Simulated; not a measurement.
With DFT-PBE+D3(BJ) with PAW potentials, Nb in the bcc (W type) structure (Im-3m) relaxes to a = 3.267 Å.

Electronic character: metallic (no gap).

Measured, for comparison: a (Å) 3.294 [static lattice; 0 K; as given in Daniel Mejia-Rodriguez, S. B. Trickey, Physical review. B. (2018), arXiv:1807.09216] against 3.267. The calculation is for a static lattice.

Symmetry was held in the PBE+D3(BJ) relaxation. The run is not spin-polarised. The pairwise dispersion correction was not fitted to metals. Spin–orbit coupling is left out wherever it is not named.

Potentials: the later of the program's two PAW sets.
